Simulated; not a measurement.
Task: W (bcc (W type), Im-3m) is relaxed with the unnamed program at the r²SCAN+D4 level (PAW). What lattice parameters of the conventional cell result?

Result: a = 3.162 Å.

Measured, for comparison: a (Å) 3.160 [static lattice; 0 K; as given in Daniel Mejia-Rodriguez, S. B. Trickey, Physical review. B. (2018), arXiv:1807.09216] against 3.162. The calculation is for a static lattice.

The cell was relaxed with r²SCAN+D4 under the symmetry of its start. No spin polarisation was allowed. The pairwise dispersion correction was not fitted to metals. Spin–orbit coupling is left out wherever it is not named.

Potentials: the later of the program's two PAW sets.
